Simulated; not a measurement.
# AlP2H+ (doublet): correlated methods under varied settings

Aim: run AlP2H+ (doublet) at one geometry under a spread of methods and options, and see what each costs and gives.

Method: the settings change from run to run; program: unnamed code, Gaussian basis.

23 further runs of the same task are left out: 1 for a known fault of the program, 9 that didn't finish, 13 set aside as unsound or not needed.

**1. What is computed**

The geometry is a PBE0/def2-TZVP stationary point (not a proven minimum) of the parent state, kept for this charge and spin.

4 atoms, charge 1, spin multiplicity 2.

Atoms are counted from 1 here; the program's logs count them from 0.

Bond lengths: P1–Al2 2.241 Å, Al2–P3 2.191 Å, P3–H4 1.438 Å. Angles: P1–Al2–P3 179.9°, Al2–P3–H4 82.1°.

**2. MP2 on UHF/cc-pVDZ**

in.yaml reads:

```yaml
crystal:
  periodic: [false, false, false]
  atoms:
    - {symbol: P, position_ang: [0.000007, -0.304246, 2.733079]}
    - {symbol: Al, position_ang: [-0.000015, -0.348696, 0.492088]}
    - {symbol: P, position_ang: [0.000008, -0.387284, -1.698244]}
    - {symbol: H, position_ang: [0.000000, 1.040227, -1.526924]}
basis:
  gaussian: {orbitals: cc-pVDZ}
total_charge: 1
magnetization: {spin_polarized: true, initial_magnetization: 1}
correlation: {method: mp2, electrons: outside_noble_gas}
```

Command:

```sh
$ dft run in.yaml --threads 1 --pin off --events-out ev --progress --plain --max-ram 2393MiB
```

Standard output:

```text
Functional definition: HF
  name "HF"
  cite "Fock, Z. Phys. 61, 126 (1930) doi:10.1007/BF01340294"
  parent pbe
  exchange = exact_x
  correlation = 0
612 factors; integrals over basis functions are off by at most 9.8e-4 eV
mean field evaluation 1: about -25128.2443 eV, gradient 1.9e1 eV
mean field evaluation 2: about -25128.2765 eV, gradient 1.9e1 eV
mean field evaluation 4: about -25132.2392 eV, gradient 3.2e0 eV
mean field evaluation 8: about -25132.4630 eV, gradient 6.5e-1 eV
mean field evaluation 16: about -25135.1616 eV, gradient 6.2e-4 eV
mean field evaluation 32: about -25135.1616 eV, gradient 2.6e-6 eV
mean field evaluation 64: about -25134.6852 eV, gradient 2.8e-6 eV
mean field evaluation 96: about -25134.6851 eV, gradient 7.7e-3 eV
mean field evaluation 128: about -25133.2518 eV, gradient 3.2e0 eV
mean field evaluation 160: about -25133.5874 eV, gradient 1.4e0 eV
mean field evaluation 192: about -25132.4772 eV, gradient 3.9e-3 eV
mean field -25135.16161638 eV, -923.7001521775 hartree, gradient 9.4e-6 eV, S^2 1.767143; 12 other end points of the search recorded, 0 dependent functions left out
15 core orbitals not correlated: weight in the atoms' cores, before any rotation towards them, 1.000 or more for the frozen orbitals, at most 0.000 for the correlated occupied ones
reference -25135.16161638 eV, -923.7001521775 hartree; 7, 6 occupied and 37, 38 virtual orbitals, 612 factors
second order -5.64017904 eV of doubles, -0.00000000 eV of singles
Total energy: -25140.80179542 eV, -923.9074249342 hartree
```

It took 6 s on 1 thread of Arm Neoverse V1, shared host.

From the report: ⟨S²⟩ of the determinant 1.767 (pure doublet: 0.75). The determinant is far from a pure spin state, so its energy mixes those of several spin states (harmless only where they are near-degenerate, as at dissociation).

**3. CISD/def2-mTZVP**

Changes to in.yaml since step 2:

```diff
@@ -8,5 +8,6 @@
 basis:
-  gaussian: {orbitals: cc-pVDZ}
+  gaussian: {orbitals: def2-mTZVP, point_charges: [{charge: -0.50, position_ang: [4.143, -0.714, 0.581]}]}
 total_charge: 1
-magnetization: {spin_polarized: true, initial_magnetization: 1}
-correlation: {method: mp2, electrons: outside_noble_gas}
+magnetization: {spin_polarized: false, initial_magnetization: 1}
+correlation: {active_space: {ras: {orbitals: [6, 1, 47], electrons: 13, max_holes: 2, max_particles: 2}, fixed_orbitals: true}}
+scf: {lower_state_search: light}
```

Same command.

Standard output (excerpt; [...] marks lines left out):

```text
Functional definition: HF
  name "HF"
  cite "Fock, Z. Phys. 61, 126 (1930) doi:10.1007/BF01340294"
  parent pbe
[...]
575 factors; integrals over basis functions are off by at most 1.1e-3 eV
[...]
mean field -25134.77367210 eV, -923.6858954883 hartree, gradient 2.4e-6 eV, S^2 0.750000; 14 other end points of the search recorded, 0 dependent functions left out
reference -25134.77367210 eV, -923.6858954883 hartree; 22, 21 occupied and 47, 48 virtual orbitals, 575 factors
state -25140.92376875 eV, -923.9119073713 hartree
Total energy: -25140.92376875 eV, -923.9119073713 hartree
```

Run time: 21 s. Hardware: 1 thread of Arm Neoverse V1, shared host.

From the report: 207,042 determinants.

**4. CISD/aug-cc-pVDZ**

in.yaml reads:

```yaml
crystal:
  periodic: [false, false, false]
  atoms:
    - {symbol: P, position_ang: [0.000007, -0.304246, 2.733079]}
    - {symbol: Al, position_ang: [-0.000015, -0.348696, 0.492088]}
    - {symbol: P, position_ang: [0.000008, -0.387284, -1.698244]}
    - {symbol: H, position_ang: [0.000000, 1.040227, -1.526924]}
basis:
  gaussian: {orbitals: aug-cc-pVDZ}
total_charge: 1
magnetization: {spin_polarized: false, initial_magnetization: 1}
correlation: {active_space: {ras: {orbitals: [6, 1, 68], electrons: 13, max_holes: 2, max_particles: 2}, fixed_orbitals: true}}
scf: {lower_state_search: light}
```

Same command.

Standard output (excerpt; [...] marks lines left out):

```text
Functional definition: HF
  name "HF"
  cite "Fock, Z. Phys. 61, 126 (1930) doi:10.1007/BF01340294"
  parent pbe
[...]
916 factors; integrals over basis functions are off by at most 1.3e-3 eV
[...]
mean field -25133.38820351 eV, -923.6349804566 hartree, gradient 9.1e-9 eV, S^2 0.750000; 15 other end points of the search recorded, 0 dependent functions left out
reference -25133.38820351 eV, -923.6349804566 hartree; 22, 21 occupied and 68, 69 virtual orbitals, 916 factors
state -25140.18289447 eV, -923.8846807437 hartree
Total energy: -25140.18289447 eV, -923.8846807437 hartree
```

It took 64 s on 1 thread of Arm Neoverse V1, shared host; peak memory 0.47 GiB.

From the report: 432,351 determinants.

**5. CCSD on ROHF/cc-pVDZ**

in.yaml reads:

```yaml
crystal:
  periodic: [false, false, false]
  atoms:
    - {symbol: P, position_ang: [0.000007, -0.304246, 2.733079]}
    - {symbol: Al, position_ang: [-0.000015, -0.348696, 0.492088]}
    - {symbol: P, position_ang: [0.000008, -0.387284, -1.698244]}
    - {symbol: H, position_ang: [0.000000, 1.040227, -1.526924]}
basis:
  gaussian: {orbitals: cc-pVDZ}
total_charge: 1
magnetization: {spin_polarized: false, initial_magnetization: 1}
correlation: {method: ccsd, electrons: valence}
```

Launched as before.

Standard output (excerpt; [...] marks lines left out):

```text
Functional definition: HF
  name "HF"
  cite "Fock, Z. Phys. 61, 126 (1930) doi:10.1007/BF01340294"
  parent pbe
[...]
612 factors; integrals over basis functions are off by at most 9.8e-4 eV
[...]
mean field -25133.26861611 eV, -923.6305857007 hartree, gradient 4.0e-8 eV, S^2 0.750000; 18 other end points of the search recorded, 0 dependent functions left out
[...]
determinant -25133.26861611 eV, -923.6305857007 hartree, with singles and doubles -25140.76136079 eV, -923.9059389890 hartree
determinant -25133.25533158 eV, -923.6300975031 hartree, with singles and doubles -25140.75431821 eV, -923.9056801788 hartree
determinant -25132.37715375 eV, -923.5978250631 hartree, with singles and doubles -25141.21895516 eV, -923.9227552720 hartree
determinant -25131.35445725 eV, -923.5602416600 hartree, with singles and doubles -25139.19902914 eV, -923.8485243599 hartree
[...]
determinant -25131.70771408 eV, -923.5732236091 hartree, with singles and doubles -25141.19576600 eV, -923.9219030859 hartree
determinant -25131.70771408 eV, -923.5732236091 hartree, with singles and doubles -25141.94091253 eV, -923.9492867158 hartree
unrestricted determinant -25135.16161638 eV, -923.7001521775 hartree, S^2 1.7671
15 core orbitals not correlated: weight in the atoms' cores, before any rotation towards them, 1.000 or more for the frozen orbitals, at most 0.000 for the correlated occupied ones
reference -25132.37715375 eV, -923.5978250631 hartree; 7, 6 occupied and 37, 38 virtual orbitals, 612 factors
second order -7.61561533 eV of doubles, -0.07096951 eV of singles
cycle   1  -9.54412755 eV  change   -1.1e-6 eV  update   1.8e-6
cycle   2  -9.54412665 eV  change    9.0e-7 eV  update   1.3e-6
WARN: the results are in doubt because among natural orbitals full CI differs from the method by -0.092 eV
Total energy: -25141.92128040 eV, -923.9485652483 hartree
In doubt: among natural orbitals full CI differs from the method by -0.092 eV
```

It took 28 s on 1 thread of Arm Neoverse V1, shared host.

From the report: correlation -9.5441 eV; T1 0.225; largest double amplitude 0.08. Mind the lines of doubt at the end of the log.

**6. CCSD/def2-mTZVP**

Changes to in.yaml since step 5:

```diff
@@ -8,5 +8,7 @@
 basis:
-  gaussian: {orbitals: cc-pVDZ}
+  gaussian: {orbitals: def2-mTZVP}
 total_charge: 1
-magnetization: {spin_polarized: false, initial_magnetization: 1}
-correlation: {method: ccsd, electrons: valence}
+magnetization: {spin_polarized: true, initial_magnetization: 1}
+hamiltonian: {xc: {name: PBE}}
+correlation: {method: ccsd, electrons: outside_noble_gas, diis_vectors: 4}
+scf: {lower_state_search: light}
```

Launched as before.

Standard output (excerpt; [...] marks lines left out):

```text
Functional definition: PBE
  name "PBE"
  cite "Perdew, Burke & Ernzerhof, Phys. Rev. Lett. 77, 3865 (1996) doi:10.1103/PhysRevLett.77.3865"
  parent pbe
[...]
575 factors; integrals over basis functions are off by at most 1.1e-3 eV
[...]
mean field -25168.60088872 eV, -924.9290227700 hartree, gradient 6.3e-6 eV, S^2 1.605528; 7 other end points of the search recorded, 0 dependent functions left out
15 core orbitals not correlated: weight in the atoms' cores, before any rotation towards them, 1.000 or more for the frozen orbitals, at most 0.000 for the correlated occupied ones
reference -25133.74136542 eV, -923.6479589175 hartree; 7, 6 occupied and 47, 48 virtual orbitals, 575 factors
second order -5.88160829 eV of doubles, -0.54033107 eV of singles
cycle   1  -6.75496173 eV  change   -3.4e-1 eV  update   9.7e-2
[...]
cycle  16  -7.12127471 eV  change   -4.1e-6 eV  update   1.4e-5
Total energy: -25140.86264013 eV, -923.9096609362 hartree
```

It took 13 s on 1 thread of Arm Neoverse V1, shared host.

From the report: ⟨S²⟩ of the determinant 1.606 (pure doublet: 0.75); correlation -7.1213 eV; T1 0.035; largest double amplitude 0.05. The determinant is far from a pure spin state, so its energy mixes those of several spin states (harmless only where they are near-degenerate, as at dissociation). The orbitals are Kohn-Sham ones, so correlation energy and T1 don't compare with those on Hartree-Fock orbitals.

**7. CCSD(T) on UHF/cc-pVDZ**

in.yaml reads:

```yaml
crystal:
  periodic: [false, false, false]
  atoms:
    - {symbol: P, position_ang: [0.000007, -0.304246, 2.733079]}
    - {symbol: Al, position_ang: [-0.000015, -0.348696, 0.492088]}
    - {symbol: P, position_ang: [0.000008, -0.387284, -1.698244]}
    - {symbol: H, position_ang: [0.000000, 1.040227, -1.526924]}
basis:
  gaussian: {orbitals: cc-pVDZ}
total_charge: 1
magnetization: {spin_polarized: true, initial_magnetization: 1}
hamiltonian: {pseudopotentials: {relativity: none}}
correlation: {method: ccsd_t, electrons: valence, diis_vectors: 2}
output: {forces: true}
```

Same command.

Standard output (excerpt; [...] marks lines left out):

```text
Functional definition: HF
  name "HF"
  cite "Fock, Z. Phys. 61, 126 (1930) doi:10.1007/BF01340294"
  parent pbe
[...]
612 factors; integrals over basis functions are off by at most 9.8e-4 eV
[...]
mean field -25135.16161638 eV, -923.7001521775 hartree, gradient 9.4e-6 eV, S^2 1.767143; 25 other end points of the search recorded, 0 dependent functions left out
determinant -25135.16161638 eV, -923.7001521775 hartree, with singles and doubles -25142.03014099 eV, -923.9525658013 hartree
determinant -25134.70924664 eV, -923.6835278963 hartree, with singles and doubles -25141.61139747 eV, -923.9371772609 hartree
determinant -25134.68515478 eV, -923.6826425366 hartree, with singles and doubles -25141.55649276 eV, -923.9351595498 hartree
determinant -25133.36610691 eV, -923.6341684215 hartree, with singles and doubles -25140.76417813 eV, -923.9060425243 hartree
[...]
15 core orbitals not correlated: weight in the atoms' cores, before any rotation towards them, 1.000 or more for the frozen orbitals, at most 0.000 for the correlated occupied ones
reference -25135.16161638 eV, -923.7001521775 hartree; 7, 6 occupied and 37, 38 virtual orbitals, 612 factors
second order -5.64017904 eV of doubles, -0.00000000 eV of singles
cycle   1  -6.86947165 eV  change    3.7e-6 eV  update   2.5e-6
[...]
cycle   4  -6.86946891 eV  change   -4.3e-7 eV  update   5.3e-7
perturbative correction -0.24682297 eV, -0.0090705769 hartree
[...]
Total energy: -25142.27790826 eV, -923.9616710806 hartree
Atom 0 at     0.000007    -0.304246     2.733079 Å, force     0.000005     0.021199     1.232949 eV/Å
Atom 1 at    -0.000015    -0.348696     0.492088 Å, force    -0.000016    -0.051898     0.642019 eV/Å
Atom 2 at     0.000008    -0.387284    -1.698244 Å, force     0.000012    -0.230701    -1.803439 eV/Å
Atom 3 at     0.000000     1.040227    -1.526924 Å, force    -0.000000     0.261401    -0.071530 eV/Å
Dipole moment:    -0.000013     0.075939     0.011406 e Å
```

It took 38 s on 1 thread of Arm Neoverse V1, shared host.

From the report: ⟨S²⟩ of the determinant 1.767 (pure doublet: 0.75); correlation -7.1163 eV; T1 0.022; largest double amplitude 0.05. The determinant is far from a pure spin state, so its energy mixes those of several spin states (harmless only where they are near-degenerate, as at dissociation).

**8. CCSD on ROHF/cc-pVDZ**

Changes to in.yaml since step 7:

```diff
@@ -10,5 +10,4 @@
 total_charge: 1
-magnetization: {spin_polarized: true, initial_magnetization: 1}
-hamiltonian: {pseudopotentials: {relativity: none}}
-correlation: {method: ccsd_t, electrons: valence, diis_vectors: 2}
-output: {forces: true}
+magnetization: {spin_polarized: false, initial_magnetization: 1}
+correlation: {method: ccsd, electrons: valence}
+accuracy: high
```

Launched as before.

Standard output (excerpt; [...] marks lines left out):

```text
Functional definition: HF
  name "HF"
  cite "Fock, Z. Phys. 61, 126 (1930) doi:10.1007/BF01340294"
  parent pbe
[...]
1219 factors; integrals over basis functions are off by at most 3.6e-9 eV
[...]
mean field -25133.26865485 eV, -923.6305871244 hartree, gradient 1.2e-8 eV, S^2 0.750000; 18 other end points of the search recorded, 0 dependent functions left out
[...]
determinant -25133.26865485 eV, -923.6305871244 hartree, with singles and doubles -25140.76141973 eV, -923.9059411549 hartree
determinant -25133.25536997 eV, -923.6300989142 hartree, with singles and doubles -25140.75437571 eV, -923.9056822918 hartree
determinant -25132.37719729 eV, -923.5978266634 hartree, with singles and doubles -25141.21901163 eV, -923.9227573470 hartree
determinant -25131.35450668 eV, -923.5602434767 hartree, with singles and doubles -25139.19909734 eV, -923.8485268661 hartree
[...]
determinant -25131.70776126 eV, -923.5732253431 hartree, with singles and doubles -25141.19583511 eV, -923.9219056257 hartree
determinant -25131.70776126 eV, -923.5732253431 hartree, with singles and doubles -25141.94096354 eV, -923.9492885905 hartree
unrestricted determinant -25135.16165824 eV, -923.7001537159 hartree, S^2 1.7671
15 core orbitals not correlated: weight in the atoms' cores, before any rotation towards them, 1.000 or more for the frozen orbitals, at most 0.000 for the correlated occupied ones
reference -25132.37719729 eV, -923.5978266634 hartree; 7, 6 occupied and 37, 38 virtual orbitals, 1219 factors
second order -7.61565197 eV of doubles, -0.07096934 eV of singles
cycle   1  -9.54413527 eV  change   -9.3e-7 eV  update   1.8e-6
[...]
cycle  18  -9.54413736 eV  change  -1.3e-10 eV  update  7.3e-10
WARN: the results are in doubt because among natural orbitals full CI differs from the method by -0.092 eV
Total energy: -25141.92133465 eV, -923.9485672421 hartree
In doubt: among natural orbitals full CI differs from the method by -0.092 eV
```

Wall time 47 s (1 thread of Arm Neoverse V1, shared host).

From the report: correlation -9.5441 eV; T1 0.225; largest double amplitude 0.08. The program marks this result as in doubt; its last lines say why.

**9. CCSD(T) on UHF/cc-pVDZ**

in.yaml reads:

```yaml
crystal:
  periodic: [false, false, false]
  atoms:
    - {symbol: P, position_ang: [0.000007, -0.304246, 2.733079]}
    - {symbol: Al, position_ang: [-0.000015, -0.348696, 0.492088]}
    - {symbol: P, position_ang: [0.000008, -0.387284, -1.698244]}
    - {symbol: H, position_ang: [0.000000, 1.040227, -1.526924]}
basis:
  gaussian: {orbitals: cc-pVDZ, point_charges: [{charge: 0.50, position_ang: [2.696, -0.800, -0.999]}]}
total_charge: 1
magnetization: {spin_polarized: true, initial_magnetization: 1}
hamiltonian: {pseudopotentials: {relativity: scalar}}
correlation: {method: ccsd_t, electrons: outside_noble_gas}
output: {forces: true}
```

The command is unchanged.

Standard output (excerpt; [...] marks lines left out):

```text
Functional definition: HF
  name "HF"
  cite "Fock, Z. Phys. 61, 126 (1930) doi:10.1007/BF01340294"
  parent pbe
[...]
612 factors; integrals over basis functions are off by at most 9.8e-4 eV
[...]
mean field -25183.50653114 eV, -925.4767950257 hartree, gradient 1.7e-6 eV, S^2 1.763484; 17 other end points of the search recorded, 0 dependent functions left out
determinant -25183.50653114 eV, -925.4767950257 hartree, with singles and doubles -25190.42116925 eV, -925.7309032893 hartree
determinant -25183.06095272 eV, -925.4604203208 hartree, with singles and doubles -25190.01281859 eV, -925.7158966792 hartree
determinant -25183.02986581 eV, -925.4592778978 hartree, with singles and doubles -25189.93990492 eV, -925.7132171514 hartree
determinant -25181.98492832 eV, -925.4208771533 hartree, with singles and doubles -25188.99967452 eV, -925.6786643213 hartree
[...]
reference -25183.50653114 eV, -925.4767950257 hartree; 7, 6 occupied and 37, 38 virtual orbitals, 612 factors
second order -5.67958355 eV of doubles, -0.00000000 eV of singles
cycle   1  -6.91634687 eV  change   -3.0e-7 eV  update   2.6e-6
[...]
cycle   4  -6.91634557 eV  change    1.5e-7 eV  update   5.5e-7
perturbative correction -0.25653997 eV, -0.0094276702 hartree
[...]
Total energy: -25190.67941669 eV, -925.7403937077 hartree
Relativity: scalar
Atom 0 at     0.000007    -0.304246     2.733079 Å, force     0.004025     0.019422     1.228114 eV/Å
Atom 1 at    -0.000015    -0.348696     0.492088 Å, force    -0.403934     0.034842     1.012614 eV/Å
Atom 2 at     0.000008    -0.387284    -1.698244 Å, force     0.065148    -0.197841    -1.949272 eV/Å
Atom 3 at     0.000000     1.040227    -1.526924 Å, force    -0.061688     0.242587    -0.068814 eV/Å
Dipole moment:    -0.249285     0.129743     0.204770 e Å
```

It took 40 s on 1 thread of Arm Neoverse V1, shared host.

From the report: ⟨S²⟩ of the determinant 1.763 (pure doublet: 0.75); correlation -7.1729 eV; T1 0.024; largest double amplitude 0.05. The determinant is far from a pure spin state, so its energy mixes those of several spin states (harmless only where they are near-degenerate, as at dissociation).

**10. CISD/STO-3G**

in.yaml reads:

```yaml
crystal:
  periodic: [false, false, false]
  atoms:
    - {symbol: P, position_ang: [0.000007, -0.304246, 2.733079]}
    - {symbol: Al, position_ang: [-0.000015, -0.348696, 0.492088]}
    - {symbol: P, position_ang: [0.000008, -0.387284, -1.698244]}
    - {symbol: H, position_ang: [0.000000, 1.040227, -1.526924]}
basis:
  gaussian: {orbitals: STO-3G}
total_charge: 1
magnetization: {spin_polarized: false, initial_magnetization: 1}
correlation: {active_space: {ras: {orbitals: [6, 1, 6], electrons: 13, max_holes: 2, max_particles: 2}, fixed_orbitals: true}}
```

Same command.

Standard output:

```text
Functional definition: HF
  name "HF"
  cite "Fock, Z. Phys. 61, 126 (1930) doi:10.1007/BF01340294"
  parent pbe
  exchange = exact_x
  correlation = 0
294 factors; integrals over basis functions are off by at most 5.8e-5 eV
mean field evaluation 1: about -24842.3435 eV, gradient 2.8e1 eV
mean field evaluation 2: about -24842.3567 eV, gradient 2.8e1 eV
mean field evaluation 4: about -24845.2762 eV, gradient 1.6e1 eV
mean field evaluation 8: about -24847.0305 eV, gradient 1.6e0 eV
mean field evaluation 16: about -24846.7537 eV, gradient 1.6e0 eV
mean field evaluation 32: about -24848.6573 eV, gradient 4.7e-3 eV
mean field evaluation 64: about -24844.9057 eV, gradient 6.4e0 eV
mean field evaluation 96: about -24848.6582 eV, gradient 1.8e-4 eV
mean field -24848.67532950 eV, -913.1719753219 hartree, gradient 4.9e-8 eV, S^2 0.750000; 12 other end points of the search recorded, 0 dependent functions left out
reference -24848.67532950 eV, -913.1719753219 hartree; 22, 21 occupied and 6, 7 virtual orbitals, 294 factors
state -24851.35294628 eV, -913.2703759239 hartree
Total energy: -24851.35294628 eV, -913.2703759239 hartree
```

Wall time 1 s (1 thread of Arm Neoverse V1, shared host).

From the report: 3,559 determinants.

**11. The runs in one table**

 † marks a result that the program doubts.

| level | correlated | functions | energy (eV) | time |
| --- | --- | --- | --- | --- |
| MP2 on UHF/cc-pVDZ | outside noble gas | 59 | -25140.8018 | 6 s |
| CISD/def2-mTZVP (beside a point charge) | outside noble gas | 69 | -25140.9238 | 21 s |
| CISD/aug-cc-pVDZ | outside noble gas | 90 | -25140.1829 | 64 s |
| CCSD on ROHF/cc-pVDZ † | valence | 59 | -25141.9213 | 28 s |
| CCSD/def2-mTZVP (on PBE orbitals) | outside noble gas | 69 | -25140.8626 | 13 s |
| CCSD(T) on UHF/cc-pVDZ | valence | 59 | -25142.2779 | 38 s |
| CCSD on ROHF/cc-pVDZ † | valence | 59 | -25141.9213 | 47 s |
| CCSD(T) on UHF/cc-pVDZ (beside a point charge, relativity set) | outside noble gas | 59 | -25190.6794 | 40 s |
| CISD/STO-3G | outside noble gas | 28 | -24851.3529 | 1 s |

**12. Results**

| quantity | value |
| --- | --- |
| runs | 9 |
| quickest | CISD/STO-3G, 1 s |
| slowest | CISD/aug-cc-pVDZ, 64 s |

**Reading.** Total energies in different bases, with other cores or another treatment of relativity can't be set against each other. CISD/aug-cc-pVDZ took 62 times as long as CISD/STO-3G; the jobs differ in more than the method.
